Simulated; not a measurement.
According to the unnamed program at the LDA level (PAW), Pb in the fcc (Cu type) structure (Fm-3m) relaxes to a = 4.882 Å. Pb has 12 nearest neighbours from 3.45 Å (cuboctahedral).

Electronic character: metallic (no gap).

An equation-of-state fit gives a bulk modulus of 52.6 GPa. The relaxed-ion elastic constants in GPa are C11 = 59.5, C12 = 48.2, C44 = 19.5. The elastic constants imply a Debye temperature near 110 K.

Measured, for comparison: a (Å) 4.902 [static lattice; 0 K; as given in Gábor I. Csonka, John P. Perdew, Adrienn Ruzsinszky et al., Physical Review B (2009), arXiv:0903.4037] against 4.882; B₀ (GPa) 47.0 [static lattice; 0 K; as given in H. Levämäki, M. P. J. Punkkinen, K. Kokko et al., Physical Review B (2014), arXiv:1402.3671] against 52.6; C11 (GPa) 50.0 [temperature not stated; as given in Tobias Brink, Lena Langenohl, Hanna Bishara et al., Physical review. B. (2023), arXiv:2211.14170] against 59.5. The calculation is for a static lattice.

Symmetry was held in the LDA relaxation. As this level gives no gap, shear constants depend on the k-mesh and smearing (Fermi–Dirac, 0.1 eV here). Scalar-relativistic: spin–orbit coupling is off unless named, which matters more the heavier the elements.

Potentials: the earlier of the program's two PAW sets. The files were generated under PBE; for other functionals the program regenerates the frozen cores, and for LDA and PBEsol the local potential too.
